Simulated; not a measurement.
**NH3+ (doublet): the correlation ladder at scale of all distances = 1.513, 6-31G**

Aim: climb from Hartree-Fock through coupled cluster and multireference methods for NH3+ (doublet) at one geometry and basis, and see what each rung misses.

Method: 6-31G, core rule «outside noble gas», up to 1 orbitals frozen; program: unnamed code, Gaussian basis.

Plan: UHF; CCSD(T) on ROHF; CCSD(T) on UHF; BCCD(T) on ROHF; CISD; CCSDT(Q) on ROHF; CCSDT(Q) on UHF; CISDTQ; CCSDTQ on ROHF; CCSDTQ on UHF; CASSCF and MRCISD+Q, 3 electrons in 3 orbitals; CASSCF and NEVPT2, 3 electrons in 3 orbitals; CASSCF and MRCISD+Q, 7 electrons in 7 orbitals; CASSCF and NEVPT2, 7 electrons in 7 orbitals; Full CI.

12 further runs of the same task are left out: 8 that didn't finish, 4 set aside as unsound or not needed.

## (1) The system

The geometry derives from a PBE0/def2-TZVP stationary point (not a proven minimum). All distances are scaled together.

4 atoms, charge 1, spin multiplicity 2.

Atoms are counted from 1 here; the program's logs count them from 0.

No contacts short enough for the rule that draws bonds.

In the tables R marks a restricted open-shell determinant and U an unrestricted one; 'pair' is the active space of 3 electrons in 3 orbitals; 'valence' is the active space of 7 electrons in 7 orbitals; energies count from the table's Hartree-Fock row.

## (2) UHF

in.yaml reads:

```yaml
crystal:
  periodic: [false, false, false]
  atoms:
    - {symbol: N, position_ang: [0.000000, 0.000000, 0.000000]}
    - {symbol: H, position_ang: [1.549344, 0.020812, -0.000106]}
    - {symbol: H, position_ang: [-0.792695, 1.331358, -0.004179]}
    - {symbol: H, position_ang: [-0.756648, -1.352170, 0.004285]}
basis:
  gaussian: {orbitals: 6-31G}
total_charge: 1
magnetization: {spin_polarized: true, initial_magnetization: 1}
hamiltonian: {xc: hf}
output: {orbitals: {seedname: orbitals}}
```

Launch:

```sh
dft run in.yaml --threads 1 --pin off --events-out ev --progress --plain --max-ram 2393MiB
```

Log:

```text
Functional definition: HF
  name "HF"
  cite "Fock, Z. Phys. 61, 126 (1930) doi:10.1007/BF01340294"
  parent pbe
  exchange = exact_x
  correlation = 0
228 factors; integrals over basis functions are off by at most 2.8e-4 eV
mean field evaluation 1: about -1508.3471 eV, gradient 2.7e1 eV
mean field evaluation 2: about -1508.3470 eV, gradient 2.7e1 eV
mean field evaluation 4: about -1512.2956 eV, gradient 1.8e0 eV
mean field evaluation 8: about -1512.5861 eV, gradient 3.9e-1 eV
mean field evaluation 16: about -1503.0224 eV, gradient 1.4e1 eV
mean field -1512.59441929 eV, -55.5868196354 hartree, gradient 6.6e-5 eV, S^2 1.128807; 0 other end points of the search recorded, 0 dependent functions left out
reference -1512.59441929 eV, -55.5868196354 hartree; 5, 4 occupied and 10, 11 virtual orbitals, 228 factors
Total energy: -1512.59441929 eV, -55.5868196354 hartree
```

Run time: 0.09 s. Hardware: 1 thread of Intel Xeon Platinum 8488C, shared host.

From the report: ⟨S²⟩ of the determinant 1.129 (pure doublet: 0.75).

## (3) CCSD(T) on ROHF

Changes to in.yaml since step 2:

```diff
@@ -10,4 +10,4 @@
 total_charge: 1
-magnetization: {spin_polarized: true, initial_magnetization: 1}
-hamiltonian: {xc: hf}
-output: {orbitals: {seedname: orbitals}}
+magnetization: {spin_polarized: false, initial_magnetization: 1}
+correlation: {method: ccsd_t, electrons: outside_noble_gas}
+output: {forces: true}
```

The command is unchanged.

Log:

```text
Functional definition: HF
  name "HF"
  cite "Fock, Z. Phys. 61, 126 (1930) doi:10.1007/BF01340294"
  parent pbe
  exchange = exact_x
  correlation = 0
228 factors; integrals over basis functions are off by at most 2.8e-4 eV
mean field evaluation 1: about -1508.3493 eV, gradient 3.7e1 eV
mean field evaluation 2: about -1508.3489 eV, gradient 3.7e1 eV
mean field evaluation 4: about -1512.1616 eV, gradient 1.6e0 eV
mean field evaluation 8: about -1512.1792 eV, gradient 1.7e-4 eV
mean field evaluation 16: about -1512.1788 eV, gradient 2.3e-1 eV
mean field evaluation 32: about -1507.9286 eV, gradient 1.8e-2 eV
mean field evaluation 64: about -1507.9285 eV, gradient 2.4e-2 eV
mean field evaluation 96: about -1507.6065 eV, gradient 4.3e-3 eV
mean field -1512.17924339 eV, -55.5715622025 hartree, gradient 3.8e-7 eV, S^2 0.750000; 4 other end points of the search recorded, 0 dependent functions left out
mean field evaluation 128: about -1512.5911 eV, gradient 2.1e-1 eV
1 core orbitals not correlated: weight in the atoms' cores, before any rotation towards them, 1.000 or more for the frozen orbitals, at most 0.000 for the correlated occupied ones
reference -1512.17924339 eV, -55.5715622025 hartree; 4, 3 occupied and 10, 11 virtual orbitals, 228 factors
second order -3.43174934 eV of doubles, -0.03991409 eV of singles
cycle   1  -3.75997201 eV  change   -2.9e-1 eV  update   8.0e-2
cycle   2  -4.15453986 eV  change   -3.9e-1 eV  update   4.2e-2
cycle   3  -4.23026832 eV  change   -7.6e-2 eV  update   1.6e-2
cycle   4  -4.25918523 eV  change   -2.9e-2 eV  update   9.0e-3
cycle   5  -4.26593353 eV  change   -6.7e-3 eV  update   3.8e-3
cycle   6  -4.26866641 eV  change   -2.7e-3 eV  update   2.1e-3
cycle   7  -4.27140512 eV  change   -2.7e-3 eV  update   1.1e-3
cycle   8  -4.27166587 eV  change   -2.6e-4 eV  update   2.7e-4
cycle   9  -4.27171928 eV  change   -5.3e-5 eV  update   6.6e-5
cycle  10  -4.27177725 eV  change   -5.8e-5 eV  update   2.6e-5
cycle  11  -4.27178111 eV  change   -3.9e-6 eV  update   7.8e-6
cycle  12  -4.27178736 eV  change   -6.3e-6 eV  update   2.2e-6
cycle  13  -4.27178620 eV  change    1.2e-6 eV  update   5.3e-7
perturbative correction -0.11065159 eV, -0.0040663708 hartree
the calculation of the forces begins
Total energy: -1516.56168117 eV, -55.7326138207 hartree
Atom 0 at     0.000000     0.000000     0.000000 Å, force    -0.000001    -0.000000    -0.000000 eV/Å
Atom 1 at     1.549344     0.020812    -0.000106 Å, force    -4.547903    -0.061090     0.000311 eV/Å
Atom 2 at    -0.792695     1.331358    -0.004179 Å, force     2.326858    -3.908036     0.012267 eV/Å
Atom 3 at    -0.756648    -1.352170     0.004285 Å, force     2.221045     3.969127    -0.012578 eV/Å
Dipole moment:     0.000000     0.000000    -0.000000 e Å
```

It took 0.3 s on 1 thread of Intel Xeon Platinum 8488C, shared host.

From the report: correlation -4.3824 eV; T1 0.037; largest double amplitude 0.12.

## (4) CCSD(T) on UHF

Changes to in.yaml since step 3:

```diff
@@ -10,3 +10,3 @@
 total_charge: 1
-magnetization: {spin_polarized: false, initial_magnetization: 1}
+magnetization: {spin_polarized: true, initial_magnetization: 1}
 correlation: {method: ccsd_t, electrons: outside_noble_gas}
```

Launched as before.

Log:

```text
Functional definition: HF
  name "HF"
  cite "Fock, Z. Phys. 61, 126 (1930) doi:10.1007/BF01340294"
  parent pbe
  exchange = exact_x
  correlation = 0
228 factors; integrals over basis functions are off by at most 2.8e-4 eV
mean field evaluation 1: about -1508.3471 eV, gradient 2.7e1 eV
mean field evaluation 2: about -1508.3470 eV, gradient 2.7e1 eV
mean field evaluation 4: about -1512.2956 eV, gradient 1.8e0 eV
mean field evaluation 8: about -1512.5861 eV, gradient 3.9e-1 eV
mean field evaluation 16: about -1512.5944 eV, gradient 6.3e-7 eV
mean field evaluation 32: about -1511.7002 eV, gradient 6.8e0 eV
mean field evaluation 64: about -1502.7435 eV, gradient 2.1e-1 eV
mean field evaluation 96: about -1507.7933 eV, gradient 1.9e0 eV
mean field evaluation 128: about -1508.3195 eV, gradient 4.7e-1 eV
mean field evaluation 160: about -1507.1289 eV, gradient 9.2e-2 eV
mean field evaluation 192: about -1506.2698 eV, gradient 8.2e-3 eV
mean field -1512.59441929 eV, -55.5868196354 hartree, gradient 6.3e-7 eV, S^2 1.128801; 2 other end points of the search recorded, 0 dependent functions left out
1 core orbitals not correlated: weight in the atoms' cores, before any rotation towards them, 1.000 or more for the frozen orbitals, at most 0.000 for the correlated occupied ones
reference -1512.59441929 eV, -55.5868196354 hartree; 4, 3 occupied and 10, 11 virtual orbitals, 228 factors
second order -2.74411157 eV of doubles, -0.00000000 eV of singles
cycle   1  -3.06061288 eV  change   -3.2e-1 eV  update   8.8e-2
cycle   2  -3.58346303 eV  change   -5.2e-1 eV  update   5.8e-2
cycle   3  -3.77489495 eV  change   -1.9e-1 eV  update   2.9e-2
cycle   4  -3.81696307 eV  change   -4.2e-2 eV  update   1.4e-2
cycle   5  -3.83598275 eV  change   -1.9e-2 eV  update   5.1e-3
cycle   6  -3.84048856 eV  change   -4.5e-3 eV  update   2.8e-3
cycle   7  -3.84446052 eV  change   -4.0e-3 eV  update   1.2e-3
cycle   8  -3.84602385 eV  change   -1.6e-3 eV  update   2.9e-4
cycle   9  -3.84551284 eV  change    5.1e-4 eV  update   7.5e-5
cycle  10  -3.84566372 eV  change   -1.5e-4 eV  update   2.7e-5
cycle  11  -3.84562242 eV  change    4.1e-5 eV  update   9.3e-6
cycle  12  -3.84562236 eV  change    5.8e-8 eV  update   3.2e-6
cycle  13  -3.84561993 eV  change    2.4e-6 eV  update   8.4e-7
perturbative correction -0.09950629 eV, -0.0036567887 hartree
the calculation of the forces begins
Total energy: -1516.53954551 eV, -55.7318003499 hartree
Atom 0 at     0.000000     0.000000     0.000000 Å, force     0.000000     0.000000     0.000000 eV/Å
Atom 1 at     1.549344     0.020812    -0.000106 Å, force    -4.617458    -0.062025     0.000316 eV/Å
Atom 2 at    -0.792695     1.331358    -0.004179 Å, force     2.362444    -3.967805     0.012455 eV/Å
Atom 3 at    -0.756648    -1.352170     0.004285 Å, force     2.255013     4.029829    -0.012770 eV/Å
Dipole moment:     0.000000    -0.000000    -0.000000 e Å
```

Run time: 0.39 s. Hardware: 1 thread of Intel Xeon Platinum 8488C, shared host.

From the report: ⟨S²⟩ of the determinant 1.129 (pure doublet: 0.75); correlation -3.9451 eV; T1 0.068; largest double amplitude 0.12.

## (5) BCCD(T) on ROHF

Changes to in.yaml since step 4:

```diff
@@ -10,4 +10,3 @@
 total_charge: 1
-magnetization: {spin_polarized: true, initial_magnetization: 1}
-correlation: {method: ccsd_t, electrons: outside_noble_gas}
-output: {forces: true}
+magnetization: {spin_polarized: false, initial_magnetization: 1}
+correlation: {method: bccd_t, electrons: outside_noble_gas}
```

Launched as before.

Log:

```text
Functional definition: HF
  name "HF"
  cite "Fock, Z. Phys. 61, 126 (1930) doi:10.1007/BF01340294"
  parent pbe
  exchange = exact_x
  correlation = 0
228 factors; integrals over basis functions are off by at most 2.8e-4 eV
mean field evaluation 1: about -1508.3493 eV, gradient 3.7e1 eV
mean field evaluation 2: about -1508.3489 eV, gradient 3.7e1 eV
mean field evaluation 4: about -1512.1616 eV, gradient 1.6e0 eV
mean field evaluation 8: about -1512.1792 eV, gradient 1.7e-4 eV
mean field evaluation 16: about -1512.1788 eV, gradient 2.3e-1 eV
mean field evaluation 32: about -1507.9286 eV, gradient 1.8e-2 eV
mean field evaluation 64: about -1507.9285 eV, gradient 2.4e-2 eV
mean field evaluation 96: about -1507.6065 eV, gradient 4.3e-3 eV
mean field -1512.17924339 eV, -55.5715622025 hartree, gradient 3.8e-7 eV, S^2 0.750000; 4 other end points of the search recorded, 0 dependent functions left out
mean field evaluation 128: about -1512.5911 eV, gradient 2.1e-1 eV
1 core orbitals not correlated: weight in the atoms' cores, before any rotation towards them, 1.000 or more for the frozen orbitals, at most 0.000 for the correlated occupied ones
reference -1512.17924339 eV, -55.5715622025 hartree; 4, 3 occupied and 10, 11 virtual orbitals, 228 factors
second order -3.43174934 eV of doubles, -0.03991409 eV of singles
cycle   1  -3.81287725 eV  change   -3.4e-1 eV  update   8.1e-2
cycle   2  -4.16603719 eV  change   -3.5e-1 eV  update   4.3e-2
cycle   3  -4.23246394 eV  change   -6.6e-2 eV  update   1.9e-2
cycle   4  -4.24670800 eV  change   -1.4e-2 eV  update   1.1e-2
cycle   5  -4.25480248 eV  change   -8.1e-3 eV  update   5.2e-3
cycle   6  -4.25419454 eV  change    6.1e-4 eV  update   1.9e-3
cycle   7  -4.25663567 eV  change   -2.4e-3 eV  update   1.0e-3
cycle   8  -4.25852362 eV  change   -1.9e-3 eV  update   5.9e-4
cycle   9  -4.25928031 eV  change   -7.6e-4 eV  update   2.3e-4
cycle  10  -4.25951887 eV  change   -2.4e-4 eV  update   8.0e-5
cycle  11  -4.25958708 eV  change   -6.8e-5 eV  update   3.0e-5
cycle  12  -4.25959946 eV  change   -1.2e-5 eV  update   6.7e-6
cycle  13  -4.25959358 eV  change    5.9e-6 eV  update   2.0e-6
cycle  14  -4.25959011 eV  change    3.5e-6 eV  update   6.5e-7
perturbative correction -0.11676276 eV, -0.0042909523 hartree
Total energy: -1516.55559625 eV, -55.7323902040 hartree
```

Run time: 0.39 s. Hardware: 1 thread of Intel Xeon Platinum 8488C, shared host.

From the report: correlation -4.3764 eV; largest double amplitude 0.11.

## (6) CISD

Changes to in.yaml since step 5:

```diff
@@ -11,2 +11,2 @@
 magnetization: {spin_polarized: false, initial_magnetization: 1}
-correlation: {method: bccd_t, electrons: outside_noble_gas}
+correlation: {active_space: {ras: {orbitals: [3, 1, 10], electrons: 7, max_holes: 2, max_particles: 2}, fixed_orbitals: true}}
```

The command is unchanged.

Log:

```text
Functional definition: HF
  name "HF"
  cite "Fock, Z. Phys. 61, 126 (1930) doi:10.1007/BF01340294"
  parent pbe
  exchange = exact_x
  correlation = 0
228 factors; integrals over basis functions are off by at most 2.8e-4 eV
mean field evaluation 1: about -1508.3493 eV, gradient 3.7e1 eV
mean field evaluation 2: about -1508.3489 eV, gradient 3.7e1 eV
mean field evaluation 4: about -1512.1616 eV, gradient 1.6e0 eV
mean field evaluation 8: about -1512.1792 eV, gradient 1.7e-4 eV
mean field evaluation 16: about -1508.0572 eV, gradient 3.1e-2 eV
mean field evaluation 32: about -1508.2341 eV, gradient 2.2e0 eV
mean field -1512.17924339 eV, -55.5715622025 hartree, gradient 3.8e-7 eV, S^2 0.750000; 4 other end points of the search recorded, 0 dependent functions left out
reference -1512.17924339 eV, -55.5715622025 hartree; 5, 4 occupied and 10, 11 virtual orbitals, 228 factors
state -1516.15195516 eV, -55.7175566673 hartree
Total energy: -1516.15195516 eV, -55.7175566673 hartree
```

Run time: 0.21 s. Hardware: 1 thread of Intel Xeon Platinum 8488C, shared host.

From the report: 860 determinants.

## (7) CCSDT(Q) on ROHF

Changes to in.yaml since step 6:

```diff
@@ -11,2 +11,2 @@
 magnetization: {spin_polarized: false, initial_magnetization: 1}
-correlation: {active_space: {ras: {orbitals: [3, 1, 10], electrons: 7, max_holes: 2, max_particles: 2}, fixed_orbitals: true}}
+correlation: {method: ccsdt_q, electrons: outside_noble_gas}
```

The command is unchanged.

Log:

```text
Functional definition: HF
  name "HF"
  cite "Fock, Z. Phys. 61, 126 (1930) doi:10.1007/BF01340294"
  parent pbe
  exchange = exact_x
  correlation = 0
345 factors; integrals over basis functions are off by at most 2.2e-8 eV
mean field evaluation 1: about -1508.3493 eV, gradient 3.7e1 eV
mean field evaluation 2: about -1508.3488 eV, gradient 3.7e1 eV
mean field evaluation 4: about -1512.1616 eV, gradient 1.6e0 eV
mean field evaluation 8: about -1512.1792 eV, gradient 1.7e-4 eV
mean field evaluation 16: about -1512.1788 eV, gradient 2.3e-1 eV
mean field evaluation 32: about -1507.9287 eV, gradient 1.8e-2 eV
mean field evaluation 64: about -1507.9285 eV, gradient 2.4e-2 eV
mean field evaluation 96: about -1507.6065 eV, gradient 4.3e-3 eV
mean field -1512.17924277 eV, -55.5715621797 hartree, gradient 3.8e-7 eV, S^2 0.750000; 4 other end points of the search recorded, 0 dependent functions left out
mean field evaluation 128: about -1512.5910 eV, gradient 2.1e-1 eV
1 core orbitals not correlated: weight in the atoms' cores, before any rotation towards them, 1.000 or more for the frozen orbitals, at most 0.000 for the correlated occupied ones
reference -1512.17924277 eV, -55.5715621797 hartree; 4, 3 occupied and 10, 11 virtual orbitals, 345 factors
second order -3.43179282 eV of doubles, -0.03991287 eV of singles
cycle   1  -3.75998495 eV  change   -2.9e-1 eV  update   8.5e-2
cycle   2  -4.22220473 eV  change   -4.6e-1 eV  update   4.6e-2
cycle   3  -4.34992945 eV  change   -1.3e-1 eV  update   2.1e-2
cycle   4  -4.36545206 eV  change   -1.6e-2 eV  update   1.1e-2
cycle   5  -4.38551886 eV  change   -2.0e-2 eV  update   5.8e-3
cycle   6  -4.39277443 eV  change   -7.3e-3 eV  update   3.7e-3
cycle   7  -4.39545606 eV  change   -2.7e-3 eV  update   1.9e-3
cycle   8  -4.39715411 eV  change   -1.7e-3 eV  update   5.7e-4
cycle   9  -4.39725051 eV  change   -9.6e-5 eV  update   2.0e-4
cycle  10  -4.39741058 eV  change   -1.6e-4 eV  update   7.7e-5
cycle  11  -4.39740812 eV  change    2.5e-6 eV  update   2.6e-5
cycle  12  -4.39741689 eV  change   -8.8e-6 eV  update   9.1e-6
cycle  13  -4.39741052 eV  change    6.4e-6 eV  update   5.3e-6
cycle  14  -4.39740485 eV  change    5.7e-6 eV  update   2.5e-6
cycle  15  -4.39740477 eV  change    8.0e-8 eV  update   9.2e-7
cycle  16  -4.39740498 eV  change   -2.1e-7 eV  update   5.1e-7
perturbative correction -0.01615508 eV, -0.0005936883 hartree
Total energy: -1516.59280282 eV, -55.7337575202 hartree
```

Run time: 2.6 s. Hardware: 1 thread of Intel Xeon Platinum 8488C, shared host.

From the report: correlation -4.4136 eV; T1 0.036; largest double amplitude 0.12.

## (8) CCSDT(Q) on UHF

Changes to in.yaml since step 7:

```diff
@@ -10,3 +10,3 @@
 total_charge: 1
-magnetization: {spin_polarized: false, initial_magnetization: 1}
+magnetization: {spin_polarized: true, initial_magnetization: 1}
 correlation: {method: ccsdt_q, electrons: outside_noble_gas}
```

Same command.

Log:

```text
Functional definition: HF
  name "HF"
  cite "Fock, Z. Phys. 61, 126 (1930) doi:10.1007/BF01340294"
  parent pbe
  exchange = exact_x
  correlation = 0
345 factors; integrals over basis functions are off by at most 2.2e-8 eV
mean field evaluation 1: about -1508.3471 eV, gradient 2.7e1 eV
mean field evaluation 2: about -1508.3469 eV, gradient 2.7e1 eV
mean field evaluation 4: about -1512.2956 eV, gradient 1.8e0 eV
mean field evaluation 8: about -1512.5861 eV, gradient 3.9e-1 eV
mean field evaluation 16: about -1512.5944 eV, gradient 6.3e-7 eV
mean field evaluation 32: about -1511.7002 eV, gradient 6.8e0 eV
mean field evaluation 64: about -1502.7437 eV, gradient 2.1e-1 eV
mean field evaluation 96: about -1507.7935 eV, gradient 1.9e0 eV
mean field evaluation 128: about -1508.3196 eV, gradient 4.7e-1 eV
mean field evaluation 160: about -1507.1290 eV, gradient 9.2e-2 eV
mean field evaluation 192: about -1506.2699 eV, gradient 8.2e-3 eV
mean field -1512.59441255 eV, -55.5868193878 hartree, gradient 6.3e-7 eV, S^2 1.128805; 2 other end points of the search recorded, 0 dependent functions left out
1 core orbitals not correlated: weight in the atoms' cores, before any rotation towards them, 1.000 or more for the frozen orbitals, at most 0.000 for the correlated occupied ones
reference -1512.59441255 eV, -55.5868193878 hartree; 4, 3 occupied and 10, 11 virtual orbitals, 345 factors
second order -2.74413073 eV of doubles, -0.00000000 eV of singles
cycle   1  -3.06061412 eV  change   -3.2e-1 eV  update   9.1e-2
cycle   2  -3.61434834 eV  change   -5.5e-1 eV  update   6.0e-2
cycle   3  -3.87829872 eV  change   -2.6e-1 eV  update   3.6e-2
cycle   4  -3.92232655 eV  change   -4.4e-2 eV  update   1.8e-2
cycle   5  -3.96680934 eV  change   -4.4e-2 eV  update   7.1e-3
cycle   6  -3.96670998 eV  change    9.9e-5 eV  update   4.4e-3
cycle   7  -3.97291618 eV  change   -6.2e-3 eV  update   2.4e-3
cycle   8  -3.97989153 eV  change   -7.0e-3 eV  update   8.1e-4
cycle   9  -3.97917742 eV  change    7.1e-4 eV  update   2.7e-4
cycle  10  -3.97949296 eV  change   -3.2e-4 eV  update   1.1e-4
cycle  11  -3.97942419 eV  change    6.9e-5 eV  update   4.2e-5
cycle  12  -3.97944525 eV  change   -2.1e-5 eV  update   1.7e-5
cycle  13  -3.97944989 eV  change   -4.6e-6 eV  update   9.8e-6
cycle  14  -3.97945030 eV  change   -4.0e-7 eV  update   4.4e-6
cycle  15  -3.97945700 eV  change   -6.7e-6 eV  update   1.8e-6
cycle  16  -3.97945991 eV  change   -2.9e-6 eV  update   5.7e-7
cycle  17  -3.97946080 eV  change   -8.9e-7 eV  update   1.7e-7
cycle  18  -3.97946090 eV  change   -9.7e-8 eV  update   7.2e-8
perturbative correction -0.01767253 eV, -0.0006494536 hartree
Total energy: -1516.59154598 eV, -55.7337113321 hartree
```

It took 2 s on 1 thread of Intel Xeon Platinum 8488C, shared host.

From the report: ⟨S²⟩ of the determinant 1.129 (pure doublet: 0.75); correlation -3.9971 eV; T1 0.071; largest double amplitude 0.12.

## (9) CISDTQ

Changes to in.yaml since step 8:

```diff
@@ -10,3 +10,3 @@
 total_charge: 1
-magnetization: {spin_polarized: true, initial_magnetization: 1}
-correlation: {method: ccsdt_q, electrons: outside_noble_gas}
+magnetization: {spin_polarized: false, initial_magnetization: 1}
+correlation: {active_space: {ras: {orbitals: [3, 1, 10], electrons: 7, max_holes: 4, max_particles: 4}, fixed_orbitals: true}}
```

Same command.

Log:

```text
Functional definition: HF
  name "HF"
  cite "Fock, Z. Phys. 61, 126 (1930) doi:10.1007/BF01340294"
  parent pbe
  exchange = exact_x
  correlation = 0
228 factors; integrals over basis functions are off by at most 2.8e-4 eV
mean field evaluation 1: about -1508.3493 eV, gradient 3.7e1 eV
mean field evaluation 2: about -1508.3489 eV, gradient 3.7e1 eV
mean field evaluation 4: about -1512.1616 eV, gradient 1.6e0 eV
mean field evaluation 8: about -1512.1792 eV, gradient 1.7e-4 eV
mean field evaluation 16: about -1508.0572 eV, gradient 3.1e-2 eV
mean field evaluation 32: about -1508.2341 eV, gradient 2.2e0 eV
mean field -1512.17924339 eV, -55.5715622025 hartree, gradient 3.8e-7 eV, S^2 0.750000; 4 other end points of the search recorded, 0 dependent functions left out
reference -1512.17924339 eV, -55.5715622025 hartree; 5, 4 occupied and 10, 11 virtual orbitals, 228 factors
state -1516.57493851 eV, -55.7331010187 hartree
Total energy: -1516.57493851 eV, -55.7331010187 hartree
```

Wall time 0.9 s (1 thread of Intel Xeon Platinum 8488C, shared host).

From the report: 27,038 determinants.

(Part 1 of 2 ends here.)
